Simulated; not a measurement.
# C₂HSi (doublet): wB97M-V, B2PLYP over a scan of the distance C2–Si3, cc-pVDZ, part 2 of 3

Gaussian basis; cc-pVDZ, all electrons in the functionals, frozen cores in the correlation of double hybrids and RPA. Earlier steps stand in the parts before.

## Step 10: wB97M-V, 3.652 Å

The input, in.yaml:

```yaml
crystal:
  periodic: [false, false, false]
  atoms:
    - {symbol: C, position_ang: [0.000000, -0.141244, 2.983729]}
    - {symbol: C, position_ang: [0.000000, -0.016894, 1.712684]}
    - {symbol: Si, position_ang: [0.000000, -0.526474, -1.903590]}
    - {symbol: H, position_ang: [0.000000, 0.684613, -2.792823]}
basis:
  gaussian: {orbitals: cc-pVDZ}
magnetization: {spin_polarized: true, initial_magnetization: 1}
hamiltonian: {xc: {name: wB97M-V}}
output: {orbitals: {seedname: orbitals}}
```

On the command line:

```sh
> dft run in.yaml --threads 1 --pin off --events-out ev --progress --plain --max-ram 2393MiB
```

What it wrote, cut to the lines that bear on the results:

```text
Functional definition: wB97M-V
  name "wB97M-V"
  cite "Mardirossian & Head-Gordon, J. Chem. Phys. 144, 214110 (2016) doi:10.1063/1.4952647"
  cite "Becke, J. Chem. Phys. 107, 8554 (1997) doi:10.1063/1.475007"
  cite "Vydrov & Van Voorhis, J. Chem. Phys. 133, 244103 (2010) doi:10.1063/1.3521275"
  # Of w^i u^j: cxij and so on, Table III.
[...]
  gx(w, u) = 1 - cx + cx01*u + cx10*w
[...]
499 factors; integrals over basis functions are off by at most 5.4e-4 eV
161 factors; integrals over basis functions are off by at most 3.9e-5 eV
[...]
mean field -9955.73001455 eV, -365.8663297987 hartree, gradient 7.4e-6 eV, S^2 1.452657; 9 other end points of the search recorded, 0 dependent functions left out
reference -9955.73005018 eV, -365.8663311079 hartree; 14, 13 occupied and 37, 38 virtual orbitals, 499 factors
Total energy: -9955.73005018 eV, -365.8663311079 hartree
```

Run time: 40 s. Hardware: 1 thread of Arm Neoverse V2, shared host.

From the report: ⟨S²⟩ of the determinant 1.453 (pure doublet: 0.75). The determinant is far from a pure spin state, so its energy mixes those of several spin states (harmless only where they are near-degenerate, as at dissociation).

From 1.532 Å: +92.5 kcal/mol.

## Step 11: wB97M-V, 4.633 Å

The input, in.yaml:

```yaml
crystal:
  periodic: [false, false, false]
  atoms:
    - {symbol: C, position_ang: [0.000000, -0.072803, 3.469430]}
    - {symbol: C, position_ang: [0.000000, 0.051547, 2.198385]}
    - {symbol: Si, position_ang: [0.000000, -0.594916, -2.389291]}
    - {symbol: H, position_ang: [0.000000, 0.616171, -3.278524]}
basis:
  gaussian: {orbitals: cc-pVDZ}
magnetization: {spin_polarized: true, initial_magnetization: 1}
hamiltonian: {xc: {name: wB97M-V}}
output: {forces: true, orbitals: {seedname: orbitals}}
```

The command is unchanged.

What it wrote:

```text
Functional definition: wB97M-V
  name "wB97M-V"
  cite "Mardirossian & Head-Gordon, J. Chem. Phys. 144, 214110 (2016) doi:10.1063/1.4952647"
  cite "Becke, J. Chem. Phys. 107, 8554 (1997) doi:10.1063/1.475007"
  cite "Vydrov & Van Voorhis, J. Chem. Phys. 133, 244103 (2010) doi:10.1063/1.3521275"
  # Of w^i u^j: cxij and so on, Table III.
  parameter omega = 0.3/bohr
  parameter cx = 0.15
  parameter cx01 = 1.007
  parameter cx10 = 0.259
  parameter css00 = 0.443
  parameter css04 = -1.437
  parameter css10 = -4.535
  parameter css20 = -3.390
  parameter css43 = 4.278
  parameter cos00 = 1.000
  parameter cos10 = 1.358
  parameter cos20 = 2.924
  parameter cos21 = -8.812
  parameter cos60 = -1.390
  parameter cos61 = 9.142
  parameter b = 6.0
  parameter c = 0.01
  gx(w, u) = 1 - cx + cx01*u + cx10*w
  gss(w, u) = css00 + css04*u^4 + css10*w + css20*w^2 + css43*w^4*u^3
  gos(w, u) = cos00 + cos10*w + (cos20 + cos21*u)*w^2 + (cos60 + cos61*u)*w^6
  exchange = spin_sum(e_x_unif_sr(omega)*gx(b97_w, b97_u_x)) + cx*exact_x_sr(omega) + exact_x_lr(omega)
  correlation = spin_sum(e_c_pw_mod_same_spin*gss(b97_w, b97_u_same))
      + integral(e_c_pw_mod_opposite_spin*gos(b97_w_opposite, b97_u_opposite)) + vv10(b, c)
499 factors; integrals over basis functions are off by at most 5.4e-4 eV
161 factors; integrals over basis functions are off by at most 4.1e-5 eV
mean field evaluation 1: about -9930.8400 eV, gradient 3.6e1 eV
mean field evaluation 2: about -9610.8994 eV, gradient 9.8e1 eV
mean field evaluation 4: about -9946.1150 eV, gradient 2.1e1 eV
mean field evaluation 8: about -9953.8340 eV, gradient 5.3e0 eV
mean field evaluation 16: about -9955.0033 eV, gradient 3.1e-1 eV
mean field evaluation 32: about -9955.0119 eV, gradient 1.9e-3 eV
mean field evaluation 64: about -9955.1113 eV, gradient 1.6e-2 eV
mean field evaluation 96: about -9955.4361 eV, gradient 3.6e-4 eV
mean field evaluation 128: about -9954.8777 eV, gradient 1.7e-2 eV
mean field evaluation 160: about -9955.0406 eV, gradient 1.5e-1 eV
mean field evaluation 192: about -9955.4354 eV, gradient 1.8e-2 eV
mean field -9955.43611081 eV, -365.8555290354 hartree, gradient 4.4e-10 eV, S^2 1.727786; 9 other end points of the search recorded, 0 dependent functions left out
the calculation of the forces begins
reference -9955.43614874 eV, -365.8555304294 hartree; 14, 13 occupied and 37, 38 virtual orbitals, 499 factors
Total energy: -9955.43614874 eV, -365.8555304294 hartree
Atom 0 at     0.000000    -0.072803     3.469430 Å, force    -0.000000    -0.262030     2.632936 eV/Å
Atom 1 at     0.000000     0.051547     2.198385 Å, force    -0.000000     0.257853    -2.711173 eV/Å
Atom 2 at     0.000000    -0.594916    -2.389291 Å, force     0.000000    -0.472335     0.406838 eV/Å
Atom 3 at     0.000000     0.616171    -3.278524 Å, force     0.000000     0.476513    -0.328601 eV/Å
Dipole moment:    -0.000000     0.027365    -0.162501 e Å
```

Run time: 99 s. Hardware: 1 thread of Arm Neoverse V2, shared host.

From the report: ⟨S²⟩ of the determinant 1.728 (pure doublet: 0.75). The determinant is far from a pure spin state, so its energy mixes those of several spin states (harmless only where they are near-degenerate, as at dissociation).

From 1.532 Å: +99.3 kcal/mol.

## Step 12: wB97M-V, 5.759 Å

The input, in.yaml:

```yaml
crystal:
  periodic: [false, false, false]
  atoms:
    - {symbol: C, position_ang: [0.000000, 0.005755, 4.026922]}
    - {symbol: C, position_ang: [0.000000, 0.130105, 2.755877]}
    - {symbol: Si, position_ang: [0.000000, -0.673474, -2.946783]}
    - {symbol: H, position_ang: [0.000000, 0.537613, -3.836016]}
basis:
  gaussian: {orbitals: cc-pVDZ}
magnetization: {spin_polarized: true, initial_magnetization: 1}
hamiltonian: {xc: {name: wB97M-V}}
output: {orbitals: {seedname: orbitals}}
```

The command is unchanged.

What it wrote, cut to the lines that bear on the results:

```text
Functional definition: wB97M-V
  name "wB97M-V"
  cite "Mardirossian & Head-Gordon, J. Chem. Phys. 144, 214110 (2016) doi:10.1063/1.4952647"
  cite "Becke, J. Chem. Phys. 107, 8554 (1997) doi:10.1063/1.475007"
  cite "Vydrov & Van Voorhis, J. Chem. Phys. 133, 244103 (2010) doi:10.1063/1.3521275"
  # Of w^i u^j: cxij and so on, Table III.
[...]
  gx(w, u) = 1 - cx + cx01*u + cx10*w
[...]
499 factors; integrals over basis functions are off by at most 5.4e-4 eV
161 factors; integrals over basis functions are off by at most 4.2e-5 eV
[...]
mean field -9955.40463167 eV, -365.8543721982 hartree, gradient 3.6e-6 eV, S^2 1.753177; 11 other end points of the search recorded, 0 dependent functions left out
reference -9955.40467103 eV, -365.8543736447 hartree; 14, 13 occupied and 37, 38 virtual orbitals, 499 factors
Total energy: -9955.40467103 eV, -365.8543736447 hartree
```

Wall time 2.4 min (1 thread of Arm Neoverse V2, shared host).

From the report: ⟨S²⟩ of the determinant 1.753 (pure doublet: 0.75). The determinant is far from a pure spin state, so its energy mixes those of several spin states (harmless only where they are near-degenerate, as at dissociation).

From 1.532 Å: +100.0 kcal/mol.

## Step 13: B2PLYP, 1.380 Å

The input, in.yaml:

```yaml
crystal:
  periodic: [false, false, false]
  atoms:
    - {symbol: C, position_ang: [0.000000, -0.013741, 1.748997]}
    - {symbol: C, position_ang: [0.000000, 0.110609, 0.477952]}
    - {symbol: Si, position_ang: [0.000000, -0.081948, -0.888548]}
    - {symbol: H, position_ang: [0.000000, 1.129139, -1.777781]}
basis:
  gaussian: {orbitals: cc-pVDZ}
magnetization: {spin_polarized: true, initial_magnetization: 1}
hamiltonian: {xc: {name: B2PLYP}}
correlation: {electrons: outside_noble_gas}
```

The command is unchanged.

What it wrote, cut to the lines that bear on the results:

```text
Functional definition: B2PLYP
  name "B2PLYP"
  cite "Grimme, J. Chem. Phys. 124, 034108 (2006) doi:10.1063/1.2148954"
  cite "Becke, Phys. Rev. A 38, 3098 (1988) doi:10.1103/PhysRevA.38.3098"
  cite "Lee, Yang & Parr, Phys. Rev. B 37, 785 (1988) doi:10.1103/PhysRevB.37.785"
[...]
495 factors; integrals over basis functions are off by at most 1.2e-3 eV
[...]
mean field -9950.16162563 eV, -365.6616952802 hartree, gradient 5.6e-6 eV, S^2 0.778029; 2 other end points of the search recorded, 0 dependent functions left out
7 core orbitals not correlated: weight in the atoms' cores, before any rotation towards them, 1.000 or more for the frozen orbitals, at most 0.000 for the correlated occupied ones
reference -9950.16174445 eV, -365.6616996466 hartree; 7, 6 occupied and 37, 38 virtual orbitals, 495 factors
second order -10.26719688 eV of doubles, -0.00000000 eV of singles
Total energy: -9952.93388760 eV, -365.7635740286 hartree
```

Run time: 2.4 s. Hardware: 1 thread of Arm Neoverse V2, shared host.

From the report: ⟨S²⟩ of the determinant 0.778 (pure doublet: 0.75).

## Step 14: B2PLYP, 1.532 Å

The input, in.yaml:

```yaml
crystal:
  periodic: [false, false, false]
  atoms:
    - {symbol: C, position_ang: [0.000000, -0.002124, 1.831440]}
    - {symbol: C, position_ang: [0.000000, 0.122226, 0.560395]}
    - {symbol: Si, position_ang: [0.000000, -0.091540, -0.956618]}
    - {symbol: H, position_ang: [0.000000, 1.119547, -1.845851]}
basis:
  gaussian: {orbitals: cc-pVDZ}
magnetization: {spin_polarized: true, initial_magnetization: 1}
hamiltonian: {xc: {name: B2PLYP}}
correlation: {electrons: outside_noble_gas}
```

Launched as before.

What it wrote, cut to the lines that bear on the results:

```text
Functional definition: B2PLYP
  name "B2PLYP"
  cite "Grimme, J. Chem. Phys. 124, 034108 (2006) doi:10.1063/1.2148954"
  cite "Becke, Phys. Rev. A 38, 3098 (1988) doi:10.1103/PhysRevA.38.3098"
  cite "Lee, Yang & Parr, Phys. Rev. B 37, 785 (1988) doi:10.1103/PhysRevB.37.785"
[...]
495 factors; integrals over basis functions are off by at most 1.3e-3 eV
[...]
mean field -9952.59346825 eV, -365.7510638479 hartree, gradient 3.5e-6 eV, S^2 0.777085; 3 other end points of the search recorded, 0 dependent functions left out
7 core orbitals not correlated: weight in the atoms' cores, before any rotation towards them, 1.000 or more for the frozen orbitals, at most 0.000 for the correlated occupied ones
reference -9952.59358769 eV, -365.7510682372 hartree; 7, 6 occupied and 37, 38 virtual orbitals, 495 factors
second order -10.50806896 eV of doubles, -0.00000000 eV of singles
Total energy: -9955.43076631 eV, -365.8553326284 hartree
```

It took 2.9 s on 1 thread of Arm Neoverse V2, shared host.

From the report: ⟨S²⟩ of the determinant 0.777 (pure doublet: 0.75).

## Step 15: B2PLYP, 1.694 Å

The input, in.yaml:

```yaml
crystal:
  periodic: [false, false, false]
  atoms:
    - {symbol: C, position_ang: [0.000000, 0.010293, 1.919554]}
    - {symbol: C, position_ang: [0.000000, 0.134643, 0.648509]}
    - {symbol: Si, position_ang: [0.000000, -0.101792, -1.029371]}
    - {symbol: H, position_ang: [0.000000, 1.109295, -1.918604]}
basis:
  gaussian: {orbitals: cc-pVDZ}
magnetization: {spin_polarized: true, initial_magnetization: 1}
hamiltonian: {xc: {name: B2PLYP}}
correlation: {electrons: outside_noble_gas}
```

The command is unchanged.

What it wrote, cut to the lines that bear on the results:

```text
Functional definition: B2PLYP
  name "B2PLYP"
  cite "Grimme, J. Chem. Phys. 124, 034108 (2006) doi:10.1063/1.2148954"
  cite "Becke, Phys. Rev. A 38, 3098 (1988) doi:10.1103/PhysRevA.38.3098"
  cite "Lee, Yang & Parr, Phys. Rev. B 37, 785 (1988) doi:10.1103/PhysRevB.37.785"
[...]
495 factors; integrals over basis functions are off by at most 1.3e-3 eV
[...]
mean field -9953.25088394 eV, -365.7752234290 hartree, gradient 3.2e-6 eV, S^2 0.777678; 6 other end points of the search recorded, 0 dependent functions left out
7 core orbitals not correlated: weight in the atoms' cores, before any rotation towards them, 1.000 or more for the frozen orbitals, at most 0.000 for the correlated occupied ones
reference -9953.25100446 eV, -365.7752278580 hartree; 7, 6 occupied and 37, 38 virtual orbitals, 495 factors
second order -10.82266575 eV of doubles, -0.00000000 eV of singles
Total energy: -9956.17312421 eV, -365.8826137782 hartree
```

It took 3.8 s on 1 thread of Arm Neoverse V2, shared host.

From the report: ⟨S²⟩ of the determinant 0.778 (pure doublet: 0.75).

From 1.532 Å: -17.1 kcal/mol.

## Step 16: B2PLYP, 1.874 Å

The input, in.yaml:

```yaml
crystal:
  periodic: [false, false, false]
  atoms:
    - {symbol: C, position_ang: [0.000000, 0.024015, 2.016936]}
    - {symbol: C, position_ang: [0.000000, 0.148365, 0.745891]}
    - {symbol: Si, position_ang: [0.000000, -0.113122, -1.109776]}
    - {symbol: H, position_ang: [0.000000, 1.097965, -1.999009]}
basis:
  gaussian: {orbitals: cc-pVDZ}
magnetization: {spin_polarized: true, initial_magnetization: 1}
hamiltonian: {xc: {name: B2PLYP}}
correlation: {electrons: outside_noble_gas}
```

Same command.

What it wrote, cut to the lines that bear on the results:

```text
Functional definition: B2PLYP
  name "B2PLYP"
  cite "Grimme, J. Chem. Phys. 124, 034108 (2006) doi:10.1063/1.2148954"
  cite "Becke, Phys. Rev. A 38, 3098 (1988) doi:10.1103/PhysRevA.38.3098"
  cite "Lee, Yang & Parr, Phys. Rev. B 37, 785 (1988) doi:10.1103/PhysRevB.37.785"
[...]
495 factors; integrals over basis functions are off by at most 1.4e-3 eV
[...]
mean field -9952.89312223 eV, -365.7620759288 hartree, gradient 3.2e-6 eV, S^2 0.783449; 8 other end points of the search recorded, 0 dependent functions left out
7 core orbitals not correlated: weight in the atoms' cores, before any rotation towards them, 1.000 or more for the frozen orbitals, at most 0.000 for the correlated occupied ones
reference -9952.89324515 eV, -365.7620804461 hartree; 7, 6 occupied and 37, 38 virtual orbitals, 495 factors
second order -10.93386981 eV of doubles, -0.00000000 eV of singles
Total energy: -9955.84539000 eV, -365.8705697682 hartree
```

Run time: 7.5 s. Hardware: 1 thread of Arm Neoverse V2, shared host.

From the report: ⟨S²⟩ of the determinant 0.783 (pure doublet: 0.75).

From 1.532 Å: -9.6 kcal/mol.

## Step 17: B2PLYP, 2.083 Å

The input, in.yaml:

```yaml
crystal:
  periodic: [false, false, false]
  atoms:
    - {symbol: C, position_ang: [0.000000, 0.039989, 2.130295]}
    - {symbol: C, position_ang: [0.000000, 0.164339, 0.859250]}
    - {symbol: Si, position_ang: [0.000000, -0.126311, -1.203372]}
    - {symbol: H, position_ang: [0.000000, 1.084776, -2.092605]}
basis:
  gaussian: {orbitals: cc-pVDZ}
magnetization: {spin_polarized: true, initial_magnetization: 1}
hamiltonian: {xc: {name: B2PLYP}}
correlation: {electrons: outside_noble_gas}
```

Launched as before.

What it wrote, cut to the lines that bear on the results:

```text
Functional definition: B2PLYP
  name "B2PLYP"
  cite "Grimme, J. Chem. Phys. 124, 034108 (2006) doi:10.1063/1.2148954"
  cite "Becke, Phys. Rev. A 38, 3098 (1988) doi:10.1103/PhysRevA.38.3098"
  cite "Lee, Yang & Parr, Phys. Rev. B 37, 785 (1988) doi:10.1103/PhysRevB.37.785"
[...]
496 factors; integrals over basis functions are off by at most 1.1e-3 eV
[...]
mean field -9952.14868254 eV, -365.7347182745 hartree, gradient 3.4e-7 eV, S^2 0.807459; 10 other end points of the search recorded, 0 dependent functions left out
7 core orbitals not correlated: weight in the atoms' cores, before any rotation towards them, 1.000 or more for the frozen orbitals, at most 0.000 for the correlated occupied ones
reference -9952.14881007 eV, -365.7347229612 hartree; 7, 6 occupied and 37, 38 virtual orbitals, 496 factors
second order -10.23367214 eV of doubles, -0.00000000 eV of singles
Total energy: -9954.91190154 eV, -365.8362647001 hartree
```

It took 13 s on 1 thread of Arm Neoverse V2, shared host.

From the report: ⟨S²⟩ of the determinant 0.807 (pure doublet: 0.75).

From 1.532 Å: +12.0 kcal/mol.

## Step 18: B2PLYP, 2.370 Å

The input, in.yaml:

```yaml
crystal:
  periodic: [false, false, false]
  atoms:
    - {symbol: C, position_ang: [0.000000, 0.061924, 2.285960]}
    - {symbol: C, position_ang: [0.000000, 0.186274, 1.014915]}
    - {symbol: Si, position_ang: [0.000000, -0.144422, -1.331899]}
    - {symbol: H, position_ang: [0.000000, 1.066665, -2.221132]}
basis:
  gaussian: {orbitals: cc-pVDZ}
magnetization: {spin_polarized: true, initial_magnetization: 1}
hamiltonian: {xc: {name: B2PLYP}}
correlation: {electrons: outside_noble_gas}
```

Launched as before.

What it wrote, cut to the lines that bear on the results:

```text
Functional definition: B2PLYP
  name "B2PLYP"
  cite "Grimme, J. Chem. Phys. 124, 034108 (2006) doi:10.1063/1.2148954"
  cite "Becke, Phys. Rev. A 38, 3098 (1988) doi:10.1103/PhysRevA.38.3098"
  cite "Lee, Yang & Parr, Phys. Rev. B 37, 785 (1988) doi:10.1103/PhysRevB.37.785"
[...]
496 factors; integrals over basis functions are off by at most 1.2e-3 eV
[...]
mean field -9951.17482123 eV, -365.6989295316 hartree, gradient 2.1e-6 eV, S^2 0.846270; 8 other end points of the search recorded, 0 dependent functions left out
7 core orbitals not correlated: weight in the atoms' cores, before any rotation towards them, 1.000 or more for the frozen orbitals, at most 0.000 for the correlated occupied ones
reference -9951.17495069 eV, -365.6989342890 hartree; 7, 6 occupied and 37, 38 virtual orbitals, 496 factors
second order -9.78875383 eV of doubles, -0.00000000 eV of singles
Total energy: -9953.81791422 eV, -365.7960614074 hartree
```

It took 14 s on 1 thread of Arm Neoverse V2, shared host.

From the report: ⟨S²⟩ of the determinant 0.846 (pure doublet: 0.75).

From 1.532 Å: +37.2 kcal/mol.

## Step 19: B2PLYP, 2.670 Å

The input, in.yaml:

```yaml
crystal:
  periodic: [false, false, false]
  atoms:
    - {symbol: C, position_ang: [0.000000, 0.084853, 2.448677]}
    - {symbol: C, position_ang: [0.000000, 0.209203, 1.177632]}
    - {symbol: Si, position_ang: [0.000000, -0.163354, -1.466248]}
    - {symbol: H, position_ang: [0.000000, 1.047733, -2.355481]}
basis:
  gaussian: {orbitals: cc-pVDZ}
magnetization: {spin_polarized: true, initial_magnetization: 1}
hamiltonian: {xc: {name: B2PLYP}}
correlation: {electrons: outside_noble_gas}
```

The command is unchanged.

What it wrote, cut to the lines that bear on the results:

```text
Functional definition: B2PLYP
  name "B2PLYP"
  cite "Grimme, J. Chem. Phys. 124, 034108 (2006) doi:10.1063/1.2148954"
  cite "Becke, Phys. Rev. A 38, 3098 (1988) doi:10.1103/PhysRevA.38.3098"
  cite "Lee, Yang & Parr, Phys. Rev. B 37, 785 (1988) doi:10.1103/PhysRevB.37.785"
[...]
497 factors; integrals over basis functions are off by at most 1.2e-3 eV
[...]
mean field -9950.29504468 eV, -365.6665983399 hartree, gradient 2.8e-7 eV, S^2 0.827124; 8 other end points of the search recorded, 0 dependent functions left out
7 core orbitals not correlated: weight in the atoms' cores, before any rotation towards them, 1.000 or more for the frozen orbitals, at most 0.000 for the correlated occupied ones
reference -9950.29517688 eV, -365.6666031982 hartree; 7, 6 occupied and 37, 38 virtual orbitals, 497 factors
second order -9.93716280 eV of doubles, -0.00000000 eV of singles
Total energy: -9952.97821084 eV, -365.7652028775 hartree
```

Run time: 14 s. Hardware: 1 thread of Arm Neoverse V2, shared host.

From the report: ⟨S²⟩ of the determinant 0.827 (pure doublet: 0.75).

From 1.532 Å: +56.6 kcal/mol.

## Step 20: B2PLYP, 3.090 Å

The input, in.yaml:

```yaml
crystal:
  periodic: [false, false, false]
  atoms:
    - {symbol: C, position_ang: [0.000000, -0.180454, 2.705478]}
    - {symbol: C, position_ang: [0.000000, -0.056104, 1.434433]}
    - {symbol: Si, position_ang: [0.000000, -0.487265, -1.625339]}
    - {symbol: H, position_ang: [0.000000, 0.723822, -2.514572]}
basis:
  gaussian: {orbitals: cc-pVDZ}
magnetization: {spin_polarized: true, initial_magnetization: 1}
hamiltonian: {xc: {name: B2PLYP}}
correlation: {electrons: outside_noble_gas}
```

Launched as before.

What it wrote, cut to the lines that bear on the results:

```text
Functional definition: B2PLYP
  name "B2PLYP"
  cite "Grimme, J. Chem. Phys. 124, 034108 (2006) doi:10.1063/1.2148954"
  cite "Becke, Phys. Rev. A 38, 3098 (1988) doi:10.1103/PhysRevA.38.3098"
  cite "Lee, Yang & Parr, Phys. Rev. B 37, 785 (1988) doi:10.1103/PhysRevB.37.785"
[...]
498 factors; integrals over basis functions are off by at most 1.2e-3 eV
[...]
mean field -9949.44622349 eV, -365.6354047364 hartree, gradient 4.5e-6 eV, S^2 1.210224; 10 other end points of the search recorded, 0 dependent functions left out
7 core orbitals not correlated: weight in the atoms' cores, before any rotation towards them, 1.000 or more for the frozen orbitals, at most 0.000 for the correlated occupied ones
reference -9949.44635992 eV, -365.6354097501 hartree; 7, 6 occupied and 37, 38 virtual orbitals, 498 factors
second order -9.69649927 eV of doubles, -0.00000000 eV of singles
Total energy: -9952.06441472 eV, -365.7316214895 hartree
```

Wall time 12 s (1 thread of Arm Neoverse V2, shared host).

From the report: ⟨S²⟩ of the determinant 1.210 (pure doublet: 0.75).

From 1.532 Å: +77.6 kcal/mol.

(Part 2 of 3 ends here.)
